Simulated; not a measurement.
According to the unnamed program at the r²SCAN level (PAW), SiC in the 4H polytype structure (P6_3mc) relaxes to a = 3.078 Å, c = 10.078 Å. Si on 2b has 4 nearest neighbours from 1.89 Å (tetrahedral); Si on 2a has 4 nearest neighbours from 1.88 Å (tetrahedral); C on 2b has 4 nearest neighbours from 1.88 Å (tetrahedral); C on 2a has 4 nearest neighbours from 1.89 Å (tetrahedral). Against the elements it lies at -0.30 eV/atom, with no fitted shifts.

It is gapped at this level: 2.60 eV (indirect). The valence maximum lies at Γ and the conduction minimum at M (3 equivalent valleys). HSE06 on the same cell gives 3.14 eV. Electrons at the band edge weigh 0.28, 0.31, 0.54 mₑ (principal values).

The bulk modulus is 228 GPa. The relaxed-ion elastic constants in GPa are C11 = 526, C12 = 110, C13 = 51.2, C33 = 575, C44 = 172. The elastic constants imply a Debye temperature near 1190 K. Perturbation theory gives ε∞ = 6.54 (xx = yy), 6.79 (zz). Letting the ions move raises it to ε0 = 9.75 (xx = yy), 10.4 (zz). Born charges are Si +2.68 to +2.78, C -2.73 e. The phonon dispersion is stable (no imaginary branch). Without the LO–TO term the highest mode at Γ lies at 929 cm⁻¹. Bader charges are Si +2.87 to +2.88, C -2.88 to -2.87 e.

Measured, for comparison: gap (eV) 3.26 [temperature not stated; as given in Daiki Deguchi, Kazunori Sato, Hiori Kino et al., Japanese Journal of Applied Physics (2016), arXiv:1512.06930] against 2.60; HSE06 3.14. The calculation is for a static lattice.

Symmetry was held in the r²SCAN relaxation. The references are the lowest solids computed at this level, not always the standard phases.

Potentials: the earlier of the program's two PAW sets. The files were generated under PBE; for other functionals the program regenerates the frozen cores, and for LDA and PBEsol the local potential too.
